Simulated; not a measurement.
Results of PBEsol (PAW) for rock-salt EuTe.

Numerical settings: plane-wave cutoff 520 eV, 14×14×14 k mesh, Fermi–Dirac smearing 0.05 eV, spin-polarised with parallel moments, scalar-relativistic PAW data made under PBE.

Energies at three volumes about the minimum:

```csv
V (Å³/atom),E − E_lowest (meV/atom)
31.929,1.66
32.581,0.00
33.232,1.48
```

### Question
Fit a parabola by hand: where is the minimum, and what is the bulk modulus?

### Answer
Slopes: (0.00 − 1.66)/(32.581 − 31.929) = -2.546 and (1.48 − 0.00)/(33.232 − 32.581) = 2.273 meV/Å³. Curvature E″ = 2 × (2.273 − (-2.546))/(33.232 − 31.929) = 7.397 meV/Å⁶. From the middle of the first interval, the slope vanishes at V0 = 32.2550 − (-2.546)/7.397 = 32.599 Å³/atom. B = V0 E″ = 32.599 × 7.397 meV/Å³ × 0.1602 GPa per meV/Å³ = 38.6 GPa. The full Birch–Murnaghan fit to all volumes gives V0 = 32.588 Å³/atom and B0 = 38.6 GPa.

Measured, for comparison: equilibrium volume per atom 35.90 Å³/atom (temperature not stated, no zero-point or thermal correction; as tabulated in Söllinger et al. (2010), arXiv:0907.3836). Computed (rounded) less measured: equilibrium volume per atom -9.2 %. For the largest miss, another phase or state or a fault of the measured value is possible beside the level's own.

Note: the parallel order was assumed, while real EuTe is an antiferromagnetic semiconductor; the 4f shell is treated without U or exact exchange, and this run came out metallic, with 4f levels at the Fermi level; the volume lies 9 % below that of the published cell.

The program is a quantum-chemistry and plane-wave code.
